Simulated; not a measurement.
**P₂+ (quartet): correlated methods under varied settings**

What do other methods and options give for P₂+ (quartet) at this geometry, and how long do they take?

The runs use an electronic-structure code, Gaussian basis; the settings change from run to run.

19 further runs of the same task are left out: 7 that didn't finish, 12 set aside as unsound or not needed.

## (1) The geometry

The geometry is a PBE0/def2-TZVP stationary point (not a proven minimum) of the parent state, kept for this charge and spin.

2 atoms, charge 1, spin multiplicity 4.

Atoms are counted from 1 here; the program's logs count them from 0.

Bond lengths: P1–P2 2.056 Å.

Coordinates:

```xyz
2
charge 1, multiplicity 4
P     0.0000    0.0000    0.0000
P     0.0000    0.0000    2.0558
```

## (2) CCSD on ROHF/6-31G

The input, in.yaml:

```yaml
crystal:
  periodic: [false, false, false]
  atoms:
    - {symbol: P, position_ang: [0.000000, 0.000000, 0.000000]}
    - {symbol: P, position_ang: [0.000000, 0.000000, 2.055800]}
basis:
  gaussian: {orbitals: 6-31G}
total_charge: 1
magnetization: {spin_polarized: false, initial_magnetization: 3}
correlation: {method: ccsd, electrons: outside_noble_gas}
```

On the command line:

```bash
$ dft run in.yaml --threads 1 --pin off --events-out ev --progress --plain --max-ram 2393MiB
```

The program printed (excerpt; [...] marks lines left out):

```text
Functional definition: HF
  name "HF"
  cite "Fock, Z. Phys. 61, 126 (1930) doi:10.1007/BF01340294"
  parent pbe
[...]
280 factors; integrals over basis functions are off by at most 1.5e-4 eV
[...]
mean field -18530.41971377 eV, -680.9803641113 hartree, gradient 1.6e-6 eV, S^2 3.750000; 12 other end points of the search recorded, 0 dependent functions left out
[...]
determinant -18530.41971377 eV, -680.9803641113 hartree, with singles and doubles -18532.50123329 eV, -681.0568585428 hartree
determinant -18529.84125956 eV, -680.9591063113 hartree, with singles and doubles -18532.95458122 eV, -681.0735187720 hartree
determinant -18529.05229617 eV, -680.9301124416 hartree, with singles and doubles -18531.94078300 eV, -681.0362623747 hartree
determinant -18530.41971377 eV, -680.9803641113 hartree, with singles and doubles -18532.50139862 eV, -681.0568646186 hartree
determinant -18529.84125956 eV, -680.9591063113 hartree, with singles and doubles -18533.01995532 eV, -681.0759212260 hartree
10 core orbitals not correlated: weight in the atoms' cores, before any rotation towards them, 1.000 or more for the frozen orbitals, at most 0.000 for the correlated occupied ones
reference -18529.84125956 eV, -680.9591063113 hartree; 6, 3 occupied and 10, 13 virtual orbitals, 280 factors
second order -2.37474411 eV of doubles, -0.06947234 eV of singles
cycle   1  -3.17869368 eV  change    2.1e-6 eV  update   1.3e-6
WARN: the results are in doubt because among natural orbitals full CI differs from the method by -0.265 eV
Total energy: -18533.01995324 eV, -681.0759211493 hartree
In doubt: among natural orbitals full CI differs from the method by -0.265 eV
```

Run time: 5.5 s. Hardware: 1 thread of Intel Xeon at 2.50GHz, shared host.

From the report: correlation -3.1787 eV; T1 0.021; largest double amplitude 0.50. Mind the lines of doubt at the end of the log.

## (3) HF/cc-pVDZ

The input, in.yaml:

```yaml
crystal:
  periodic: [false, false, false]
  atoms:
    - {symbol: P, position_ang: [0.000000, 0.000000, 0.000000]}
    - {symbol: P, position_ang: [0.000000, 0.000000, 2.055800]}
basis:
  gaussian: {orbitals: cc-pVDZ}
total_charge: 1
magnetization: {spin_polarized: false, initial_magnetization: 3}
hamiltonian: {xc: hf}
scf: {lower_state_search: full}
output: {orbitals: {seedname: orbitals}}
```

The command is unchanged.

The program printed (excerpt; [...] marks lines left out):

```text
Functional definition: HF
  name "HF"
  cite "Fock, Z. Phys. 61, 126 (1930) doi:10.1007/BF01340294"
  parent pbe
[...]
386 factors; integrals over basis functions are off by at most 1.3e-3 eV
[...]
mean field -18533.23988081 eV, -681.0840033385 hartree, gradient 2.9e-5 eV, S^2 3.750000; 10 other end points of the search recorded, 0 dependent functions left out
reference -18533.23988081 eV, -681.0840033385 hartree; 16, 13 occupied and 20, 23 virtual orbitals, 386 factors
Total energy: -18533.23988081 eV, -681.0840033385 hartree
```

Wall time 3.6 s (1 thread of Intel Xeon at 2.50GHz, shared host).

## (4) BCCD(T) on ROHF/def2-SVP

The input, in.yaml:

```yaml
crystal:
  periodic: [false, false, false]
  atoms:
    - {symbol: P, position_ang: [0.000000, 0.000000, 0.000000]}
    - {symbol: P, position_ang: [0.000000, 0.000000, 2.055800]}
basis:
  gaussian: {orbitals: def2-SVP, fitting: {mean_field: def2-universal-jkfit}, point_charges: [{charge: 0.50, position_ang: [4.116, 0.597, -0.008]}]}
total_charge: 1
magnetization: {spin_polarized: false, initial_magnetization: 3}
correlation: {method: bccd_t, electrons: outside_noble_gas}
scf: {lower_state_search: off}
output: {forces: true}
```

Launched as before.

The program printed (excerpt; [...] marks lines left out):

```text
Functional definition: HF
  name "HF"
  cite "Fock, Z. Phys. 61, 126 (1930) doi:10.1007/BF01340294"
  parent pbe
[...]
256 factors; integrals over basis functions are off by at most 9.0e-3 eV
[...]
mean field -18525.54337200 eV, -680.8011618568 hartree, gradient 2.0e-6 eV, S^2 3.750000; 0 other end points of the search recorded, 0 dependent functions left out
10 core orbitals not correlated: weight in the atoms' cores, before any rotation towards them, 1.000 or more for the frozen orbitals, at most 0.000 for the correlated occupied ones
reference -18525.54337200 eV, -680.8011618568 hartree; 6, 3 occupied and 20, 23 virtual orbitals, 256 factors
second order -3.94554580 eV of doubles, -0.13260174 eV of singles
cycle   1  -4.77409411 eV  change   -6.9e-1 eV  update   6.7e-2
[...]
cycle  22  -5.01947590 eV  change   -1.5e-8 eV  update   2.2e-8
perturbative correction -0.16833727 eV, -0.0061862806 hartree
[...]
Total energy: -18530.73118517 eV, -680.9918104744 hartree
Atom 0 at     0.000000     0.000000     0.000000 Å, force    -0.169186    -0.024539    -3.700799 eV/Å
Atom 1 at     0.000000     0.000000     2.055800 Å, force    -0.159891    -0.023191     3.781299 eV/Å
Dipole moment:    -0.085310    -0.012374     0.044543 e Å
Checks for a lower state left out: starts, cluster_reference, orbital_swaps, neighbouring_geometries, increment
```

Run time: 4.4 s. Hardware: 1 thread of Intel Xeon at 2.50GHz, shared host.

From the report: correlation -5.1878 eV; largest double amplitude 0.07.

## (5) MP2 on ROHF/aug-cc-pVDZ

The input, in.yaml:

```yaml
crystal:
  periodic: [false, false, false]
  atoms:
    - {symbol: P, position_ang: [0.000000, 0.000000, 0.000000]}
    - {symbol: P, position_ang: [0.000000, 0.000000, 2.055800]}
basis:
  gaussian: {orbitals: aug-cc-pVDZ}
total_charge: 1
magnetization: {spin_polarized: false, initial_magnetization: 3}
correlation: {method: mp2, electrons: outside_noble_gas}
scf: {lower_state_search: full}
```

Launched as before.

The program printed (excerpt; [...] marks lines left out):

```text
Functional definition: HF
  name "HF"
  cite "Fock, Z. Phys. 61, 126 (1930) doi:10.1007/BF01340294"
  parent pbe
[...]
562 factors; integrals over basis functions are off by at most 8.5e-4 eV
[...]
mean field -18533.36313571 eV, -681.0885328727 hartree, gradient 9.7e-7 eV, S^2 3.750000; 22 other end points of the search recorded, 0 dependent functions left out
[...]
10 core orbitals not correlated: weight in the atoms' cores, before any rotation towards them, 1.000 or more for the frozen orbitals, at most 0.000 for the correlated occupied ones
reference -18533.36313571 eV, -681.0885328727 hartree; 6, 3 occupied and 38, 41 virtual orbitals, 562 factors
second order -4.07717395 eV of doubles, -0.14318236 eV of singles
Total energy: -18537.58349202 eV, -681.2436281065 hartree
```

Run time: 20 s. Hardware: 1 thread of Intel Xeon at 2.50GHz, shared host.

## (6) CISD/cc-pVTZ

The input, in.yaml:

```yaml
crystal:
  periodic: [false, false, false]
  atoms:
    - {symbol: P, position_ang: [0.000000, 0.000000, 0.000000]}
    - {symbol: P, position_ang: [0.000000, 0.000000, 2.055800]}
basis:
  gaussian: {orbitals: cc-pVTZ}
total_charge: 1
magnetization: {spin_polarized: false, initial_magnetization: 3}
correlation: {active_space: {ras: {orbitals: [3, 3, 52], electrons: 9, max_holes: 2, max_particles: 2}, fixed_orbitals: true}}
```

The command is unchanged.

The program printed (excerpt; [...] marks lines left out):

```text
Functional definition: HF
  name "HF"
  cite "Fock, Z. Phys. 61, 126 (1930) doi:10.1007/BF01340294"
  parent pbe
[...]
397 factors; integrals over basis functions are off by at most 1.1e-3 eV
[...]
mean field -18533.91746560 eV, -681.1089041205 hartree, gradient 2.8e-7 eV, S^2 3.750000; 15 other end points of the search recorded, 0 dependent functions left out
reference -18533.91746560 eV, -681.1089041205 hartree; 16, 13 occupied and 52, 55 virtual orbitals, 397 factors
state -18539.71140944 eV, -681.3218276292 hartree
Total energy: -18539.71140944 eV, -681.3218276292 hartree
```

It took 46 s on 1 thread of Intel Xeon at 2.50GHz, shared host.

From the report: 42,071 determinants.

## (7) The runs in one table

Where basis and cores are those of an earlier UCCSDT(Q)/cc-pVDZ run (-18538.4992 eV), and the state is the same kind, the miss against it is given. † marks a result that the program doubts.

| level | correlated | functions | energy (eV) | from UCCSDT(Q) (meV) | time |
| --- | --- | --- | --- | --- | --- |
| CCSD on ROHF/6-31G † | outside noble gas | 26 | -18533.0200 |  | 5.5 s |
| HF/cc-pVDZ |  | 36 | -18533.2399 | 5259.3 | 3.6 s |
| BCCD(T) on ROHF/def2-SVP (beside a point charge) | outside noble gas | 36 | -18530.7312 |  | 4.4 s |
| MP2 on ROHF/aug-cc-pVDZ | outside noble gas | 54 | -18537.5835 |  | 20 s |
| CISD/cc-pVTZ | valence | 68 | -18539.7114 |  | 46 s |

## (8) Results

| quantity | value |
| --- | --- |
| runs | 5 |
| quickest | HF/cc-pVDZ, 3.6 s |
| slowest | CISD/cc-pVTZ, 46 s |

In words: Total energies in different bases, with other cores or another treatment of relativity can't be set against each other. CISD/cc-pVTZ took 13 times as long as HF/cc-pVDZ; the jobs differ in more than the method. Hartree-Fock, CASSCF and CASCI lack dynamic correlation by design.
